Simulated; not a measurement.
# Computed properties of Zr

Zr:
```
CELL_PARAMETERS angstrom
      3.23193     0.00000     0.00000
     -1.61596     2.79893     0.00000
      0.00000     0.00000     5.17148
ATOMIC_POSITIONS crystal
  Zr 0.33333 0.66667 0.25000
  Zr 0.66667 0.33333 0.75000
```

Space group P6_3/mmc (No. 194), hcp (Mg type); conventional cell a = b = 3.232 Å, c = 5.171 Å, α = β = 90.00°, γ = 120.00°.

Method: DFT-PBE with PAW potentials. Geometry: relaxed at this level of theory. Other levels are named where they apply.

**Cell and energy**

- Volume per atom: 23.39 Å³
- Density: 6.48 g/cm³

**Electronic structure**

Electronic character: metallic (no gap)
Density of states at the Fermi level: 0.89 states/eV per atom (mean over ±0.08 eV)
Gap with spin–orbit coupling: none (metallic)

**Mechanics**

- Bulk modulus (Birch–Murnaghan fit) = 93.1 GPa
- Pressure derivative B′ = 3.2

Measured values beside these (the calculation is for a static lattice, so differences also hold thermal and zero-point effects unless the basis says static lattice):

| quantity | measured | PBE | basis and source |
|---|---|---|---|
| V (Å³/atom) | 23.18 | 23.39 | static lattice; 0 K; as given in K. Lejaeghere, V. Van Speybroeck, G. Van Oost et al., Critical reviews in solid state and materials sciences (2013), arXiv:1204.2733 |
| B₀ (GPa) | 95.9 | 93.1 | static lattice; 0 K; zero-point energy and finite temperature contributions removed; sources disagree; as given in Vázquez-Parga, Fernández-Martínez, Viñes, J. Chem. Theory Comput. (2023), doi:10.1021/acs.jctc.3c00612 |

The cell was relaxed with PBE under the symmetry of its start. The run is not spin-polarised. Axis ratios of metals converge slowly with the k-mesh, so a and c are less sure than the volume. Spin–orbit coupling is left out wherever it is not named.

Potentials: the earlier of the program's two PAW sets.
